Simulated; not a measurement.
# C2H2FNO: one molecule under many settings, part 2 of 2

Gaussian basis; the settings change from run to run. Earlier steps stand in the parts before.

### 7 r2SCAN50/cc-pVTZ

This run has atoms shaken by 0.08 Å, D3(BJ) dispersion.

File in.yaml:

```yaml
crystal:
  periodic: [false, false, false]
  atoms:
    - {symbol: N, position_ang: [-0.623749, 0.584674, 1.892764]}
    - {symbol: C, position_ang: [-0.378672, 0.230759, 0.447054]}
    - {symbol: C, position_ang: [0.367246, 0.004978, -0.526932]}
    - {symbol: O, position_ang: [0.078382, -1.010274, -1.317916]}
    - {symbol: F, position_ang: [0.864682, 0.963686, -1.150336]}
    - {symbol: H, position_ang: [-1.759613, 0.614794, 1.743419]}
    - {symbol: H, position_ang: [1.059955, -1.589130, -1.387532]}
basis:
  gaussian: {orbitals: cc-pVTZ}
hamiltonian: {xc: {name: r2SCAN50}, dispersion: d3bj}
```

Command:

```console
$ dft run in.yaml --threads 2 --pin off --events-out ev --progress --plain --max-ram 4352MiB
```

The program printed, cut to the lines that bear on the results:

```text
Warning: the engine holds no damping parameters fitted to this dispersion correction and functional, so the run takes those fitted to r2scan50 beside the three-body term, which d3bj leaves out (hamiltonian.dispersion, under Limitations)
Functional definition: r2SCAN50
  name "r2SCAN50"
  cite "Bursch, Neugebauer, Ehlert & Grimme, J. Chem. Phys. 156, 134105 (2022) doi:10.1063/5.0086040"
  cite "Furness, Kaplan, Ning, Perdew & Sun, J. Phys. Chem. Lett. 11, 8208 (2020) doi:10.1021/acs.jpclett.0c02405"
  cite "Furness, Kaplan, Ning, Perdew & Sun, J. Phys. Chem. Lett. 11, 9248 (2020) doi:10.1021/acs.jpclett.0c03077"
  parent r2scan
[...]
1093 factors; their error is unknown
[...]
mean field -8350.71645097 eV, -306.8831692543 hartree, gradient 2.6e-5 eV, S^2 0.000000; 0 other end points of the search recorded, 0 dependent functions left out
reference -8350.71645578 eV, -306.8831694310 hartree; 19, 19 occupied and 159, 159 virtual orbitals, 1093 factors
Total energy: -8350.75122812 eV, -306.8844472910 hartree
```

Run time: 3.7 s. Hardware: 2 threads of Arm Neoverse V1, shared host; peak memory 0.27 GiB.

### 8 wPBEh/def2-TZVPD

Options: charge +1, multiplicity 2, atoms shaken by 0.15 Å.

File in.yaml:

```yaml
crystal:
  periodic: [false, false, false]
  atoms:
    - {symbol: N, position_ang: [-0.663364, 0.466901, 1.905013]}
    - {symbol: C, position_ang: [-0.094276, 0.441120, 0.573274]}
    - {symbol: C, position_ang: [0.169291, -0.008174, -0.520629]}
    - {symbol: O, position_ang: [0.203424, -1.178496, -1.056657]}
    - {symbol: F, position_ang: [0.856551, 1.057571, -0.878298]}
    - {symbol: H, position_ang: [-1.800489, 0.873655, 2.005026]}
    - {symbol: H, position_ang: [1.172154, -1.610735, -1.049146]}
basis:
  gaussian: {orbitals: def2-TZVPD}
total_charge: 1
magnetization: {spin_polarized: true, initial_magnetization: 1}
hamiltonian: {xc: {name: wPBEh}}
output: {forces: true}
```

The command is unchanged.

The program printed, cut to the lines that bear on the results:

```text
Functional definition: wPBEh
  name "wPBEh"
  cite "Heyd, Scuseria & Ernzerhof, J. Chem. Phys. 118, 8207 (2003) doi:10.1063/1.1564060"
  cite "Krukau, Vydrov, Izmaylov & Scuseria, J. Chem. Phys. 125, 224106 (2006) doi:10.1063/1.2404663"
  cite "Heyd & Scuseria, J. Chem. Phys. 120, 7274 (2004) doi:10.1063/1.1668634"
  cite "Ernzerhof & Perdew, J. Chem. Phys. 109, 3313 (1998) doi:10.1063/1.476928"
  cite "Perdew, Burke & Ernzerhof, Phys. Rev. Lett. 77, 3865 (1996) doi:10.1103/PhysRevLett.77.3865"
  parent pbe
[...]
1010 factors; their error is unknown
98 factors; integrals over basis functions are off by at most 5.5e-6 eV
[...]
mean field -8340.18630653 eV, -306.4961935837 hartree, gradient 3.0e-5 eV, S^2 0.815332; 4 other end points of the search recorded, 0 dependent functions left out
[...]
reference -8340.18635396 eV, -306.4961953267 hartree; 19, 18 occupied and 190, 191 virtual orbitals, 1010 factors
Total energy: -8340.18635396 eV, -306.4961953267 hartree
Atom 0 at    -0.663364     0.466901     1.905013 Å, force     0.141015     0.993607    -9.620289 eV/Å
Atom 1 at    -0.094276     0.441120     0.573274 Å, force    -9.710021     1.700233    21.316042 eV/Å
Atom 2 at     0.169291    -0.008174    -0.520629 Å, force     4.233914    -4.093256    -7.047889 eV/Å
Atom 3 at     0.203424    -1.178496    -1.056657 Å, force     2.276232    -0.316313    -0.021298 eV/Å
Atom 4 at     0.856551     1.057571    -0.878298 Å, force     1.658605     1.351807    -4.109223 eV/Å
Atom 5 at    -1.800489     0.873655     2.005026 Å, force     4.076285    -0.902698    -0.191065 eV/Å
Atom 6 at     1.172154    -1.610735    -1.049146 Å, force    -2.676030     1.266619    -0.326277 eV/Å
Dipole moment:    -0.193312    -0.178873     0.260782 e Å
```

It took 21 s on 2 threads of Arm Neoverse V1, shared host; peak memory 0.73 GiB.

Largest force 23.485 eV/Å, ⟨S²⟩ 0.815.

### 9 RPBE/def2-mTZVPP

Set apart from the defaults: D4 dispersion, high accuracy, the search for lower states set to full.

File in.yaml:

```yaml
crystal:
  periodic: [false, false, false]
  atoms:
    - {symbol: N, position_ang: [-0.718334, 0.448352, 1.721363]}
    - {symbol: C, position_ang: [-0.268958, 0.286138, 0.593357]}
    - {symbol: C, position_ang: [0.339445, 0.062327, -0.543107]}
    - {symbol: O, position_ang: [0.296523, -1.104027, -1.207046]}
    - {symbol: F, position_ang: [0.960426, 1.063032, -1.189811]}
    - {symbol: H, position_ang: [-1.706155, 0.712687, 1.742744]}
    - {symbol: H, position_ang: [1.158254, -1.536510, -1.163100]}
basis:
  gaussian: {orbitals: def2-mTZVPP}
hamiltonian: {xc: {name: RPBE}, dispersion: d4}
accuracy: high
scf: {lower_state_search: full}
output: {forces: true}
```

Launched as before.

The program printed, cut to the lines that bear on the results:

```text
Functional definition: RPBE
  name "RPBE"
  cite "Hammer, Hansen & Nørskov, Phys. Rev. B 59, 7413 (1999) doi:10.1103/PhysRevB.59.7413"
  cite "Perdew, Burke & Ernzerhof, Phys. Rev. Lett. 77, 3865 (1996) doi:10.1103/PhysRevLett.77.3865"
[...]
2375 factors; integrals over basis functions are off by at most 4.9e-9 eV
[...]
mean field -8361.17156826 eV, -307.2673877279 hartree, gradient 3.7e-8 eV, S^2 0.000000; 0 other end points of the search recorded, 0 dependent functions left out
[...]
reference -8361.17157092 eV, -307.2673878257 hartree; 19, 19 occupied and 101, 101 virtual orbitals, 2375 factors
Total energy: -8361.60223716 eV, -307.2832145182 hartree
Atom 0 at    -0.718334     0.448352     1.721363 Å, force    -0.069887     0.093245     1.219633 eV/Å
Atom 1 at    -0.268958     0.286138     0.593357 Å, force     0.041558    -0.066266    -0.470064 eV/Å
Atom 2 at     0.339445     0.062327    -0.543107 Å, force    -0.061685    -0.162313     0.294820 eV/Å
Atom 3 at     0.296523    -1.104027    -1.207046 Å, force    -0.594738    -0.676352    -0.536009 eV/Å
Atom 4 at     0.960426     1.063032    -1.189811 Å, force     0.599590     1.004511    -0.608784 eV/Å
Atom 5 at    -1.706155     0.712687     1.742744 Å, force    -0.444746     0.103714     0.060095 eV/Å
Atom 6 at     1.158254    -1.536510    -1.163100 Å, force     0.529907    -0.296538     0.040308 eV/Å
Dipole moment:    -0.036959    -0.177701    -0.012882 e Å
```

Run time: 6 s. Hardware: 2 threads of Arm Neoverse V1, shared host; peak memory 0.33 GiB.

Largest force 1.319 eV/Å, dipole 0.87 D.

### 10 wB97X/def2-TZVPD

Options: charge -1, multiplicity 2, restricted open-shell orbitals, atoms shaken by 0.08 Å.

File in.yaml:

```yaml
crystal:
  periodic: [false, false, false]
  atoms:
    - {symbol: N, position_ang: [-0.794445, 0.344028, 1.655083]}
    - {symbol: C, position_ang: [-0.181235, 0.297797, 0.630684]}
    - {symbol: C, position_ang: [0.526593, 0.091655, -0.603123]}
    - {symbol: O, position_ang: [0.240634, -1.065580, -1.195056]}
    - {symbol: F, position_ang: [0.890296, 0.988793, -1.180050]}
    - {symbol: H, position_ang: [-1.772960, 0.733447, 1.730057]}
    - {symbol: H, position_ang: [1.182316, -1.548551, -1.223195]}
basis:
  gaussian: {orbitals: def2-TZVPD}
total_charge: -1
magnetization: {spin_polarized: false, initial_magnetization: 1}
hamiltonian: {xc: {name: wB97X}}
output: {forces: true}
```

The command is unchanged.

The program printed, cut to the lines that bear on the results:

```text
Functional definition: wB97X
  name "wB97X"
  cite "Chai & Head-Gordon, J. Chem. Phys. 128, 084106 (2008) doi:10.1063/1.2834918"
  cite "Becke, J. Chem. Phys. 107, 8554 (1997) doi:10.1063/1.475007"
[...]
  # The coefficients of nought are those of the uniform gas.
[...]
      + exact_x_lr(omega)
[...]
      + integral(e_c_pw_opposite_spin*poly(b97_u_opposite, 1, cos1, cos2, cos3, cos4))
1010 factors; their error is unknown
309 factors; integrals over basis functions are off by at most 1.7e-5 eV
[...]
a density is far from that of the atoms, so the factors are made again for it
1439 factors; integrals over basis functions are off by at most 1.0e-3 eV
314 factors; integrals over basis functions are off by at most 1.7e-5 eV
mean field -8355.80045853 eV, -307.0700030859 hartree, gradient 2.6e-5 eV, S^2 0.750000; 0 other end points of the search recorded, 0 dependent functions left out
[...]
reference -8355.80045578 eV, -307.0700029850 hartree; 20, 19 occupied and 189, 190 virtual orbitals, 1439 factors
Total energy: -8355.80045578 eV, -307.0700029850 hartree
Atom 0 at    -0.794445     0.344028     1.655083 Å, force    -1.762153     0.847491     4.244108 eV/Å
Atom 1 at    -0.181235     0.297797     0.630684 Å, force     2.924240    -0.941566    -7.018749 eV/Å
Atom 2 at     0.526593     0.091655    -0.603123 Å, force    -9.751542   -10.748617    13.666525 eV/Å
Atom 3 at     0.240634    -1.065580    -1.195056 Å, force     2.348998    -1.534725    -0.730793 eV/Å
Atom 4 at     0.890296     0.988793    -1.180050 Å, force     6.592585    12.990763    -9.025605 eV/Å
Atom 5 at    -1.772960     0.733447     1.730057 Å, force     1.152085    -0.762185    -0.850106 eV/Å
Atom 6 at     1.182316    -1.548551    -1.223195 Å, force    -1.504213     0.148840    -0.285381 eV/Å
Dipole moment:    -1.043659     1.374068     0.616783 e Å
```

It took 64 s on 2 threads of Arm Neoverse V1, shared host; peak memory 0.92 GiB.

Largest force 19.935 eV/Å.

### 11 The runs in one table

```
            level  charge  multiplicity  geometry  functions  energy (eV)    time
      RPA/cc-pVDZ       0             1   relaxed         80    -8338.205   0.6 s
     BHLYP/STO-3G      -1             2    scaled         27    -8235.146  0.85 s
B2GP-PLYP/cc-pVDZ       1             2   relaxed         80    -8340.383     9 s
   BLYP/6-31++G**       0             1   relaxed        107    -8357.031   1.8 s
   r2SCAN0/6-31G*       0             1   relaxed         79    -8357.229    11 s
 r2SCAN50/cc-pVTZ       0             1    shaken        178    -8350.751   3.7 s
 wPBEh/def2-TZVPD       1             2    shaken        209    -8340.186    21 s
 RPBE/def2-mTZVPP       0             1   relaxed        120    -8361.602     6 s
 wB97X/def2-TZVPD      -1             2    shaken        209    -8355.800    64 s
```

### 12 Summary of results

What follows sums up all 2 parts.

```
                                         quantity                   value
                                             runs                       9
                                         quickest      RPA/cc-pVDZ, 0.6 s
                                          slowest  wB97X/def2-TZVPD, 64 s
spread of total energies, same state and geometry                 23.4 eV
                  dipole, same state and geometry          0.87 to 0.89 D
```

wB97X/def2-TZVPD took 107 times as long as RPA/cc-pVDZ. The jobs differ in tasks and options as well as level. Total energies at one charge and spin differ by 23 eV between levels, so only differences within one level mean anything. At the PBE0-D4/def2-TZVP geometry and in the same state, runs without warnings or point charges leave forces up to 1.71 eV/Å (BLYP/6-31++G**). At that geometry and state the dipole changes by 3 % between the lowest and highest value.
